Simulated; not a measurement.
Sr:
```
CELL_PARAMETERS angstrom
      0.00000     2.89170     2.89170
      2.89170     0.00000     2.89170
      2.89170     2.89170     0.00000
ATOMIC_POSITIONS crystal
  Sr 0.00000 0.00000 0.00000
```

Relaxed with LDA. Special points in fractions of this cell's reciprocal vectors: Γ (0.000, 0.000, 0.000); X (0.500, 0.000, 0.500); U (0.625, 0.250, 0.625); K (0.375, 0.375, 0.750); L (0.500, 0.500, 0.500); W (0.500, 0.250, 0.750).

Problem. List the band energies nearest the Fermi level at these points for DFT-LDA with PAW potentials.

Solution. In eV from the Fermi level; about four levels below and three above (degenerate sets whole), none deeper than 8.9 eV; points with the same levels are listed once.

```tsv
k	below	above
Γ	-3.88	2.37 2.37 2.37
X	-0.83	0.16 1.37 5.28
U	-0.21	0.17 1.01 3.65
L	-1.27	0.29 2.20 2.20
W	-0.04	0.67 0.67 2.43
```

Space group Fm-3m (fcc (Cu type)). Symmetry was held in the LDA relaxation. The volume lies 12 % below the measured one (static lattice; 0 K; as given in Gábor I. Csonka, John P. Perdew, Adrienn Ruzsinszky et al., Physical Review B (2009), arXiv:0903.4037). Spin–orbit coupling is left out wherever it is not named.

Potentials: the earlier of the program's two PAW sets. The files were generated under PBE; for other functionals the program regenerates the frozen cores, and for LDA and PBEsol the local potential too.
